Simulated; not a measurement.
TiOs (CsCl type, Pm-3m), DFT-PBEsol with PAW potentials, all energies at zero smearing, with the estimated change up to a 700 eV cutoff added, with one set of potentials and settings (totals compare only within such a set). Cell of 2 atoms (1 Ti, 1 Os): -13726.370 eV.

| element | reference phase | E (eV/atom) |
|---|---|---|
| Ti | P6/mmm, 3 atoms in the cell | -2473.9117 |
| Os | P6_3/mmc, 2 atoms in the cell | -11251.0612 |

Formation energy per atom, worked out: (-13726.370 − 1×(-2473.9117) − 1×(-11251.0612))/2 = -0.699 eV/atom (-67 kJ per mol of atoms), at 0 K, without zero-point energy or fitted corrections.

Measured, for comparison: ΔH_f (eV/atom) -0.71 [room temperature; 298 K; as given in Amanda Wang, Ryan Kingsbury, Matthew McDermott et al., Scientific Reports (2021), doi:10.1038/s41598-021-94550-5] against -0.70. The calculation is for a static lattice.

The first step of the workflow began from a Materials Project structure, measured or hypothetical; the Crystallography Open Database files this formula in space group No. 221, but the cells were not matched. Whether it is the stable phase at ambient conditions was not checked. The PBEsol relaxation kept the symmetry of its start; of distortions, only those at the zone centre were tested. No spin polarisation was allowed. The references are the lowest solids computed at this level, not always the standard phases. Scalar-relativistic: spin–orbit coupling is off unless named, which matters more the heavier the elements.

Potentials: the later of the program's two PAW sets.
